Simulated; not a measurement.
# SiH+ (triplet): wB97M-V, B2PLYP over a scan of the distance Si1–H2, cc-pVQZ

Aim: run SiH+ (triplet) with these functionals over a scan of the distance Si1–H2, and hold them against the top wave-function level at the same points.

Computed with an electronic-structure code, Gaussian basis. Level: cc-pVQZ, all electrons in the functionals, frozen cores in the correlation of double hybrids and RPA.

The runs, in order: wB97M-V, B2PLYP, at 1.267 Å; 1.418 Å; 1.547 Å; 1.696 Å; 1.869 Å; 2.108 Å; 2.435 Å; 2.849 Å; 3.364 Å; 4.237 Å; 5.347 Å.

17 further runs of the same task are left out: 2 for a known fault of the program, 12 that didn't finish, 3 set aside as unsound or not needed.

## (1) What is computed

The geometry derives from a PBE0/def2-TZVP stationary point (not a proven minimum). One bond is set to the value named and the two fragments are kept rigid.

2 atoms, charge 1, spin multiplicity 3.

Atoms are counted from 1 here; the program's logs count them from 0.

Bond lengths: Si1–H2 1.547 Å.

No dispersion term is added; wB97M-V holds VV10 nonlocal correlation.

The geometry shown and the zero of energy belong to the point 1.547 Å. The yardstick, FCI, and other wave-function levels (R restricted, U unrestricted, valence and pair active spaces) come from earlier runs.

## (2) wB97M-V, 1.267 Å

File in.yaml:

```yaml
crystal:
  periodic: [false, false, false]
  atoms:
    - {symbol: Si, position_ang: [0.000000, 0.000000, 0.000000]}
    - {symbol: H, position_ang: [0.000000, 0.000000, 1.267000]}
basis:
  gaussian: {orbitals: cc-pVQZ}
total_charge: 1
magnetization: {spin_polarized: true, initial_magnetization: 2}
hamiltonian: {xc: {name: wB97M-V}}
output: {forces: true, orbitals: {seedname: orbitals}}
```

Started as:

```console
$ dft run in.yaml --threads 1 --pin off --events-out ev --progress --plain --max-ram 2393MiB
```

The log of the run, shortened:

```text
Functional definition: wB97M-V
  name "wB97M-V"
  cite "Mardirossian & Head-Gordon, J. Chem. Phys. 144, 214110 (2016) doi:10.1063/1.4952647"
  cite "Becke, J. Chem. Phys. 107, 8554 (1997) doi:10.1063/1.475007"
  cite "Vydrov & Van Voorhis, J. Chem. Phys. 133, 244103 (2010) doi:10.1063/1.3521275"
  # Of w^i u^j: cxij and so on, Table III.
[...]
  gx(w, u) = 1 - cx + cx01*u + cx10*w
  gss(w, u) = css00 + css04*u^4 + css10*w + css20*w^2 + css43*w^4*u^3
  gos(w, u) = cos00 + cos10*w + (cos20 + cos21*u)*w^2 + (cos60 + cos61*u)*w^6
[...]
      + integral(e_c_pw_mod_opposite_spin*gos(b97_w_opposite, b97_u_opposite)) + vv10(b, c)
365 factors; their error is unknown
89 factors; integrals over basis functions are off by at most 1.2e-4 eV
[...]
mean field -7879.72201137 eV, -289.5744428504 hartree, gradient 2.2e-5 eV, S^2 2.001587; 0 other end points of the search recorded, 0 dependent functions left out
[...]
reference -7879.72204837 eV, -289.5744442101 hartree; 8, 6 occupied and 81, 83 virtual orbitals, 365 factors
Total energy: -7879.72204837 eV, -289.5744442101 hartree
Atom 0 at     0.000000     0.000000     0.000000 Å, force     0.000000    -0.000000    -6.704056 eV/Å
Atom 1 at     0.000000     0.000000     1.267000 Å, force     0.000000     0.000000     6.704056 eV/Å
Dipole moment:     0.000000    -0.000000    -0.037071 e Å
```

Wall time 3.9 s (1 thread of Intel Xeon Platinum 8259CL at 2.50GHz, shared host).

From the report: ⟨S²⟩ of the determinant 2.002 (pure triplet: 2.00).

## (3) wB97M-V, 1.418 Å

File in.yaml:

```yaml
crystal:
  periodic: [false, false, false]
  atoms:
    - {symbol: Si, position_ang: [0.000000, 0.000000, 0.000000]}
    - {symbol: H, position_ang: [0.000000, 0.000000, 1.418000]}
basis:
  gaussian: {orbitals: cc-pVQZ}
total_charge: 1
magnetization: {spin_polarized: true, initial_magnetization: 2}
hamiltonian: {xc: {name: wB97M-V}}
output: {orbitals: {seedname: orbitals}}
```

The command is unchanged.

The log of the run, shortened:

```text
Functional definition: wB97M-V
  name "wB97M-V"
  cite "Mardirossian & Head-Gordon, J. Chem. Phys. 144, 214110 (2016) doi:10.1063/1.4952647"
  cite "Becke, J. Chem. Phys. 107, 8554 (1997) doi:10.1063/1.475007"
  cite "Vydrov & Van Voorhis, J. Chem. Phys. 133, 244103 (2010) doi:10.1063/1.3521275"
  # Of w^i u^j: cxij and so on, Table III.
[...]
  gx(w, u) = 1 - cx + cx01*u + cx10*w
  gss(w, u) = css00 + css04*u^4 + css10*w + css20*w^2 + css43*w^4*u^3
  gos(w, u) = cos00 + cos10*w + (cos20 + cos21*u)*w^2 + (cos60 + cos61*u)*w^6
[...]
      + integral(e_c_pw_mod_opposite_spin*gos(b97_w_opposite, b97_u_opposite)) + vv10(b, c)
365 factors; their error is unknown
89 factors; integrals over basis functions are off by at most 1.4e-4 eV
[...]
mean field -7880.33688771 eV, -289.5970391390 hartree, gradient 3.8e-5 eV, S^2 2.002886; 0 other end points of the search recorded, 0 dependent functions left out
reference -7880.33692481 eV, -289.5970405025 hartree; 8, 6 occupied and 81, 83 virtual orbitals, 365 factors
Total energy: -7880.33692481 eV, -289.5970405025 hartree
```

Wall time 3.2 s (1 thread of Intel Xeon Platinum 8259CL at 2.50GHz, shared host).

From the report: ⟨S²⟩ of the determinant 2.003 (pure triplet: 2.00).

## (4) wB97M-V, 1.547 Å

File in.yaml:

```yaml
crystal:
  periodic: [false, false, false]
  atoms:
    - {symbol: Si, position_ang: [0.000000, 0.000000, 0.000000]}
    - {symbol: H, position_ang: [0.000000, 0.000000, 1.547200]}
basis:
  gaussian: {orbitals: cc-pVQZ}
total_charge: 1
magnetization: {spin_polarized: true, initial_magnetization: 2}
hamiltonian: {xc: {name: wB97M-V}}
output: {forces: true, orbitals: {seedname: orbitals}}
```

Same command.

The log of the run, shortened:

```text
Functional definition: wB97M-V
  name "wB97M-V"
  cite "Mardirossian & Head-Gordon, J. Chem. Phys. 144, 214110 (2016) doi:10.1063/1.4952647"
  cite "Becke, J. Chem. Phys. 107, 8554 (1997) doi:10.1063/1.475007"
  cite "Vydrov & Van Voorhis, J. Chem. Phys. 133, 244103 (2010) doi:10.1063/1.3521275"
  # Of w^i u^j: cxij and so on, Table III.
[...]
  gx(w, u) = 1 - cx + cx01*u + cx10*w
  gss(w, u) = css00 + css04*u^4 + css10*w + css20*w^2 + css43*w^4*u^3
  gos(w, u) = cos00 + cos10*w + (cos20 + cos21*u)*w^2 + (cos60 + cos61*u)*w^6
[...]
      + integral(e_c_pw_mod_opposite_spin*gos(b97_w_opposite, b97_u_opposite)) + vv10(b, c)
365 factors; their error is unknown
89 factors; integrals over basis functions are off by at most 1.6e-4 eV
[...]
mean field -7880.45153338 eV, -289.6012522897 hartree, gradient 8.9e-6 eV, S^2 2.004798; 0 other end points of the search recorded, 0 dependent functions left out
[...]
reference -7880.45157052 eV, -289.6012536548 hartree; 8, 6 occupied and 81, 83 virtual orbitals, 365 factors
Total energy: -7880.45157052 eV, -289.6012536548 hartree
Atom 0 at     0.000000     0.000000     0.000000 Å, force    -0.000000     0.000000    -0.016822 eV/Å
Atom 1 at     0.000000     0.000000     1.547200 Å, force     0.000000    -0.000000     0.016822 eV/Å
Dipole moment:     0.000000     0.000000     0.041001 e Å
```

Run time: 4.1 s. Hardware: 1 thread of Intel Xeon Platinum 8259CL at 2.50GHz, shared host.

From the report: ⟨S²⟩ of the determinant 2.005 (pure triplet: 2.00).

## (5) wB97M-V, 1.696 Å

File in.yaml:

```yaml
crystal:
  periodic: [false, false, false]
  atoms:
    - {symbol: Si, position_ang: [0.000000, 0.000000, 0.000000]}
    - {symbol: H, position_ang: [0.000000, 0.000000, 1.696000]}
basis:
  gaussian: {orbitals: cc-pVQZ}
total_charge: 1
magnetization: {spin_polarized: true, initial_magnetization: 2}
hamiltonian: {xc: {name: wB97M-V}}
output: {orbitals: {seedname: orbitals}}
```

Launched as before.

The log of the run, shortened:

```text
Functional definition: wB97M-V
  name "wB97M-V"
  cite "Mardirossian & Head-Gordon, J. Chem. Phys. 144, 214110 (2016) doi:10.1063/1.4952647"
  cite "Becke, J. Chem. Phys. 107, 8554 (1997) doi:10.1063/1.475007"
  cite "Vydrov & Van Voorhis, J. Chem. Phys. 133, 244103 (2010) doi:10.1063/1.3521275"
  # Of w^i u^j: cxij and so on, Table III.
[...]
  gx(w, u) = 1 - cx + cx01*u + cx10*w
  gss(w, u) = css00 + css04*u^4 + css10*w + css20*w^2 + css43*w^4*u^3
  gos(w, u) = cos00 + cos10*w + (cos20 + cos21*u)*w^2 + (cos60 + cos61*u)*w^6
[...]
      + integral(e_c_pw_mod_opposite_spin*gos(b97_w_opposite, b97_u_opposite)) + vv10(b, c)
365 factors; their error is unknown
89 factors; integrals over basis functions are off by at most 1.8e-4 eV
[...]
mean field -7880.37152232 eV, -289.5983119375 hartree, gradient 5.8e-5 eV, S^2 2.007494; 0 other end points of the search recorded, 0 dependent functions left out
reference -7880.37155949 eV, -289.5983133035 hartree; 8, 6 occupied and 81, 83 virtual orbitals, 365 factors
Total energy: -7880.37155949 eV, -289.5983133035 hartree
```

Run time: 3.9 s. Hardware: 1 thread of Intel Xeon Platinum 8259CL at 2.50GHz, shared host.

From the report: ⟨S²⟩ of the determinant 2.007 (pure triplet: 2.00).

From 1.547 Å: +7.7 kJ/mol.

## (6) wB97M-V, 1.869 Å

File in.yaml:

```yaml
crystal:
  periodic: [false, false, false]
  atoms:
    - {symbol: Si, position_ang: [0.000000, 0.000000, 0.000000]}
    - {symbol: H, position_ang: [0.000000, 0.000000, 1.869000]}
basis:
  gaussian: {orbitals: cc-pVQZ}
total_charge: 1
magnetization: {spin_polarized: true, initial_magnetization: 2}
hamiltonian: {xc: {name: wB97M-V}}
output: {forces: true, orbitals: {seedname: orbitals}}
```

Same command.

The log of the run, shortened:

```text
Functional definition: wB97M-V
  name "wB97M-V"
  cite "Mardirossian & Head-Gordon, J. Chem. Phys. 144, 214110 (2016) doi:10.1063/1.4952647"
  cite "Becke, J. Chem. Phys. 107, 8554 (1997) doi:10.1063/1.475007"
  cite "Vydrov & Van Voorhis, J. Chem. Phys. 133, 244103 (2010) doi:10.1063/1.3521275"
  # Of w^i u^j: cxij and so on, Table III.
[...]
  gx(w, u) = 1 - cx + cx01*u + cx10*w
  gss(w, u) = css00 + css04*u^4 + css10*w + css20*w^2 + css43*w^4*u^3
  gos(w, u) = cos00 + cos10*w + (cos20 + cos21*u)*w^2 + (cos60 + cos61*u)*w^6
[...]
      + integral(e_c_pw_mod_opposite_spin*gos(b97_w_opposite, b97_u_opposite)) + vv10(b, c)
365 factors; their error is unknown
89 factors; integrals over basis functions are off by at most 1.9e-4 eV
[...]
mean field -7880.19319613 eV, -289.5917585711 hartree, gradient 5.9e-5 eV, S^2 2.009325; 0 other end points of the search recorded, 0 dependent functions left out
[...]
reference -7880.19323336 eV, -289.5917599392 hartree; 8, 6 occupied and 81, 83 virtual orbitals, 365 factors
Total energy: -7880.19323336 eV, -289.5917599392 hartree
Atom 0 at     0.000000     0.000000     0.000000 Å, force    -0.000000    -0.000000     1.038284 eV/Å
Atom 1 at     0.000000     0.000000     1.869000 Å, force    -0.000000    -0.000000    -1.038284 eV/Å
Dipole moment:    -0.000000     0.000000     0.153189 e Å
```

It took 7 s on 1 thread of Intel Xeon Platinum 8259CL at 2.50GHz, shared host.

From the report: ⟨S²⟩ of the determinant 2.009 (pure triplet: 2.00).

From 1.547 Å: +24.9 kJ/mol.

## (7) wB97M-V, 2.108 Å

Changes to in.yaml since step 6:

```diff
@@ -4,3 +4,3 @@
     - {symbol: Si, position_ang: [0.000000, 0.000000, 0.000000]}
-    - {symbol: H, position_ang: [0.000000, 0.000000, 1.869000]}
+    - {symbol: H, position_ang: [0.000000, 0.000000, 2.108000]}
 basis:
```

The command is unchanged.

The log of the run, shortened:

```text
Functional definition: wB97M-V
  name "wB97M-V"
  cite "Mardirossian & Head-Gordon, J. Chem. Phys. 144, 214110 (2016) doi:10.1063/1.4952647"
  cite "Becke, J. Chem. Phys. 107, 8554 (1997) doi:10.1063/1.475007"
  cite "Vydrov & Van Voorhis, J. Chem. Phys. 133, 244103 (2010) doi:10.1063/1.3521275"
  # Of w^i u^j: cxij and so on, Table III.
[...]
  gx(w, u) = 1 - cx + cx01*u + cx10*w
  gss(w, u) = css00 + css04*u^4 + css10*w + css20*w^2 + css43*w^4*u^3
  gos(w, u) = cos00 + cos10*w + (cos20 + cos21*u)*w^2 + (cos60 + cos61*u)*w^6
[...]
      + integral(e_c_pw_mod_opposite_spin*gos(b97_w_opposite, b97_u_opposite)) + vv10(b, c)
365 factors; their error is unknown
89 factors; integrals over basis functions are off by at most 1.8e-4 eV
[...]
mean field -7879.98561542 eV, -289.5841301207 hartree, gradient 6.3e-5 eV, S^2 2.007765; 0 other end points of the search recorded, 0 dependent functions left out
[...]
reference -7879.98565291 eV, -289.5841314982 hartree; 8, 6 occupied and 81, 83 virtual orbitals, 365 factors
Total energy: -7879.98565291 eV, -289.5841314982 hartree
Atom 0 at     0.000000     0.000000     0.000000 Å, force     0.000000    -0.000000     0.689187 eV/Å
Atom 1 at     0.000000     0.000000     2.108000 Å, force    -0.000000    -0.000000    -0.689187 eV/Å
Dipole moment:     0.000000    -0.000000     0.198099 e Å
```

Run time: 7 s. Hardware: 1 thread of Intel Xeon Platinum 8259CL at 2.50GHz, shared host.

From the report: ⟨S²⟩ of the determinant 2.008 (pure triplet: 2.00).

From 1.547 Å: +45.0 kJ/mol.

## (8) wB97M-V, 2.435 Å

Changes to in.yaml since step 7:

```diff
@@ -4,3 +4,3 @@
     - {symbol: Si, position_ang: [0.000000, 0.000000, 0.000000]}
-    - {symbol: H, position_ang: [0.000000, 0.000000, 2.108000]}
+    - {symbol: H, position_ang: [0.000000, 0.000000, 2.435000]}
 basis:
```

The command is unchanged.

The log of the run, shortened:

```text
Functional definition: wB97M-V
  name "wB97M-V"
  cite "Mardirossian & Head-Gordon, J. Chem. Phys. 144, 214110 (2016) doi:10.1063/1.4952647"
  cite "Becke, J. Chem. Phys. 107, 8554 (1997) doi:10.1063/1.475007"
  cite "Vydrov & Van Voorhis, J. Chem. Phys. 133, 244103 (2010) doi:10.1063/1.3521275"
  # Of w^i u^j: cxij and so on, Table III.
[...]
  gx(w, u) = 1 - cx + cx01*u + cx10*w
  gss(w, u) = css00 + css04*u^4 + css10*w + css20*w^2 + css43*w^4*u^3
  gos(w, u) = cos00 + cos10*w + (cos20 + cos21*u)*w^2 + (cos60 + cos61*u)*w^6
[...]
      + integral(e_c_pw_mod_opposite_spin*gos(b97_w_opposite, b97_u_opposite)) + vv10(b, c)
365 factors; their error is unknown
89 factors; integrals over basis functions are off by at most 1.6e-4 eV
[...]
mean field -7879.80679733 eV, -289.5775586770 hartree, gradient 3.4e-5 eV, S^2 2.003940; 1 other end points of the search recorded, 0 dependent functions left out
[...]
reference -7879.80683563 eV, -289.5775600846 hartree; 8, 6 occupied and 81, 83 virtual orbitals, 365 factors
Total energy: -7879.80683563 eV, -289.5775600846 hartree
Atom 0 at     0.000000     0.000000     0.000000 Å, force     0.000000    -0.000000     0.450845 eV/Å
Atom 1 at     0.000000     0.000000     2.435000 Å, force     0.000000     0.000000    -0.450845 eV/Å
Dipole moment:     0.000000     0.000000     0.180303 e Å
```

It took 7 s on 1 thread of Intel Xeon Platinum 8259CL at 2.50GHz, shared host.

From the report: ⟨S²⟩ of the determinant 2.004 (pure triplet: 2.00).

From 1.547 Å: +62.2 kJ/mol.

## (9) wB97M-V, 2.849 Å

Changes to in.yaml since step 8:

```diff
@@ -4,3 +4,3 @@
     - {symbol: Si, position_ang: [0.000000, 0.000000, 0.000000]}
-    - {symbol: H, position_ang: [0.000000, 0.000000, 2.435000]}
+    - {symbol: H, position_ang: [0.000000, 0.000000, 2.849000]}
 basis:
```

The command is unchanged.

The log of the run, shortened:

```text
Functional definition: wB97M-V
  name "wB97M-V"
  cite "Mardirossian & Head-Gordon, J. Chem. Phys. 144, 214110 (2016) doi:10.1063/1.4952647"
  cite "Becke, J. Chem. Phys. 107, 8554 (1997) doi:10.1063/1.475007"
  cite "Vydrov & Van Voorhis, J. Chem. Phys. 133, 244103 (2010) doi:10.1063/1.3521275"
  # Of w^i u^j: cxij and so on, Table III.
[...]
  gx(w, u) = 1 - cx + cx01*u + cx10*w
  gss(w, u) = css00 + css04*u^4 + css10*w + css20*w^2 + css43*w^4*u^3
  gos(w, u) = cos00 + cos10*w + (cos20 + cos21*u)*w^2 + (cos60 + cos61*u)*w^6
[...]
      + integral(e_c_pw_mod_opposite_spin*gos(b97_w_opposite, b97_u_opposite)) + vv10(b, c)
365 factors; their error is unknown
89 factors; integrals over basis functions are off by at most 1.5e-4 eV
[...]
mean field -7879.64914408 eV, -289.5717650269 hartree, gradient 1.6e-5 eV, S^2 2.002030; 1 other end points of the search recorded, 0 dependent functions left out
[...]
reference -7879.64918362 eV, -289.5717664799 hartree; 8, 6 occupied and 81, 83 virtual orbitals, 365 factors
Total energy: -7879.64918362 eV, -289.5717664799 hartree
Atom 0 at     0.000000     0.000000     0.000000 Å, force     0.000000     0.000000     0.314462 eV/Å
Atom 1 at     0.000000     0.000000     2.849000 Å, force    -0.000000    -0.000000    -0.314462 eV/Å
Dipole moment:    -0.000000     0.000000     0.096980 e Å
```

Wall time 8 s (1 thread of Intel Xeon Platinum 8259CL at 2.50GHz, shared host).

From the report: ⟨S²⟩ of the determinant 2.002 (pure triplet: 2.00).

From 1.547 Å: +77.4 kJ/mol.

## (10) wB97M-V, 3.364 Å

File in.yaml:

```yaml
crystal:
  periodic: [false, false, false]
  atoms:
    - {symbol: Si, position_ang: [0.000000, 0.000000, 0.000000]}
    - {symbol: H, position_ang: [0.000000, 0.000000, 3.364000]}
basis:
  gaussian: {orbitals: cc-pVQZ}
total_charge: 1
magnetization: {spin_polarized: true, initial_magnetization: 2}
hamiltonian: {xc: {name: wB97M-V}}
output: {orbitals: {seedname: orbitals}}
```

Same command.

The log of the run, shortened:

```text
Functional definition: wB97M-V
  name "wB97M-V"
  cite "Mardirossian & Head-Gordon, J. Chem. Phys. 144, 214110 (2016) doi:10.1063/1.4952647"
  cite "Becke, J. Chem. Phys. 107, 8554 (1997) doi:10.1063/1.475007"
  cite "Vydrov & Van Voorhis, J. Chem. Phys. 133, 244103 (2010) doi:10.1063/1.3521275"
  # Of w^i u^j: cxij and so on, Table III.
[...]
  gx(w, u) = 1 - cx + cx01*u + cx10*w
  gss(w, u) = css00 + css04*u^4 + css10*w + css20*w^2 + css43*w^4*u^3
  gos(w, u) = cos00 + cos10*w + (cos20 + cos21*u)*w^2 + (cos60 + cos61*u)*w^6
[...]
      + integral(e_c_pw_mod_opposite_spin*gos(b97_w_opposite, b97_u_opposite)) + vv10(b, c)
365 factors; their error is unknown
89 factors; integrals over basis functions are off by at most 1.9e-4 eV
[...]
mean field -7879.52998965 eV, -289.5673861825 hartree, gradient 6.8e-6 eV, S^2 2.001589; 1 other end points of the search recorded, 0 dependent functions left out
reference -7879.53003095 eV, -289.5673877003 hartree; 8, 6 occupied and 81, 83 virtual orbitals, 365 factors
Total energy: -7879.53003095 eV, -289.5673877003 hartree
```

It took 14 s on 1 thread of Intel Xeon Platinum 8259CL at 2.50GHz, shared host.

From the report: ⟨S²⟩ of the determinant 2.002 (pure triplet: 2.00).

From 1.547 Å: +88.9 kJ/mol.

## (11) wB97M-V, 4.237 Å

File in.yaml:

```yaml
crystal:
  periodic: [false, false, false]
  atoms:
    - {symbol: Si, position_ang: [0.000000, 0.000000, 0.000000]}
    - {symbol: H, position_ang: [0.000000, 0.000000, 4.237000]}
basis:
  gaussian: {orbitals: cc-pVQZ}
total_charge: 1
magnetization: {spin_polarized: true, initial_magnetization: 2}
hamiltonian: {xc: {name: wB97M-V}}
output: {forces: true, orbitals: {seedname: orbitals}}
```

Launched as before.

The log of the run, shortened:

```text
Functional definition: wB97M-V
  name "wB97M-V"
  cite "Mardirossian & Head-Gordon, J. Chem. Phys. 144, 214110 (2016) doi:10.1063/1.4952647"
  cite "Becke, J. Chem. Phys. 107, 8554 (1997) doi:10.1063/1.475007"
  cite "Vydrov & Van Voorhis, J. Chem. Phys. 133, 244103 (2010) doi:10.1063/1.3521275"
  # Of w^i u^j: cxij and so on, Table III.
[...]
  gx(w, u) = 1 - cx + cx01*u + cx10*w
  gss(w, u) = css00 + css04*u^4 + css10*w + css20*w^2 + css43*w^4*u^3
  gos(w, u) = cos00 + cos10*w + (cos20 + cos21*u)*w^2 + (cos60 + cos61*u)*w^6
[...]
      + integral(e_c_pw_mod_opposite_spin*gos(b97_w_opposite, b97_u_opposite)) + vv10(b, c)
365 factors; their error is unknown
89 factors; integrals over basis functions are off by at most 2.2e-4 eV
[...]
mean field -7879.45783480 eV, -289.5647345405 hartree, gradient 1.4e-8 eV, S^2 2.001565; 1 other end points of the search recorded, 0 dependent functions left out
[...]
reference -7879.45787968 eV, -289.5647361897 hartree; 8, 6 occupied and 81, 83 virtual orbitals, 365 factors
Total energy: -7879.45787968 eV, -289.5647361897 hartree
Atom 0 at     0.000000     0.000000     0.000000 Å, force    -0.000000    -0.000000     0.040772 eV/Å
Atom 1 at     0.000000     0.000000     4.237000 Å, force     0.000000     0.000000    -0.040772 eV/Å
Dipole moment:     0.000000    -0.000000    -0.216439 e Å
```

Run time: 10 s. Hardware: 1 thread of Intel Xeon Platinum 8259CL at 2.50GHz, shared host.

From the report: ⟨S²⟩ of the determinant 2.002 (pure triplet: 2.00).

From 1.547 Å: +95.9 kJ/mol.

## (12) wB97M-V, 5.347 Å

File in.yaml:

```yaml
crystal:
  periodic: [false, false, false]
  atoms:
    - {symbol: Si, position_ang: [0.000000, 0.000000, 0.000000]}
    - {symbol: H, position_ang: [0.000000, 0.000000, 5.347000]}
basis:
  gaussian: {orbitals: cc-pVQZ}
total_charge: 1
magnetization: {spin_polarized: true, initial_magnetization: 2}
hamiltonian: {xc: {name: wB97M-V}}
output: {orbitals: {seedname: orbitals}}
```

Launched as before.

The log of the run, shortened:

```text
Functional definition: wB97M-V
  name "wB97M-V"
  cite "Mardirossian & Head-Gordon, J. Chem. Phys. 144, 214110 (2016) doi:10.1063/1.4952647"
  cite "Becke, J. Chem. Phys. 107, 8554 (1997) doi:10.1063/1.475007"
  cite "Vydrov & Van Voorhis, J. Chem. Phys. 133, 244103 (2010) doi:10.1063/1.3521275"
  # Of w^i u^j: cxij and so on, Table III.
[...]
  gx(w, u) = 1 - cx + cx01*u + cx10*w
  gss(w, u) = css00 + css04*u^4 + css10*w + css20*w^2 + css43*w^4*u^3
  gos(w, u) = cos00 + cos10*w + (cos20 + cos21*u)*w^2 + (cos60 + cos61*u)*w^6
[...]
      + integral(e_c_pw_mod_opposite_spin*gos(b97_w_opposite, b97_u_opposite)) + vv10(b, c)
365 factors; their error is unknown
89 factors; integrals over basis functions are off by at most 2.4e-4 eV
[...]
mean field -7879.43414658 eV, -289.5638640144 hartree, gradient 8.5e-7 eV, S^2 2.001565; 3 other end points of the search recorded, 0 dependent functions left out
reference -7879.43419537 eV, -289.5638658076 hartree; 8, 6 occupied and 81, 83 virtual orbitals, 365 factors
Total energy: -7879.43419537 eV, -289.5638658076 hartree
```

It took 22 s on 1 thread of Intel Xeon Platinum 8259CL at 2.50GHz, shared host.

From the report: ⟨S²⟩ of the determinant 2.002 (pure triplet: 2.00).

From 1.547 Å: +98.2 kJ/mol.

[end of part 1 of 2]
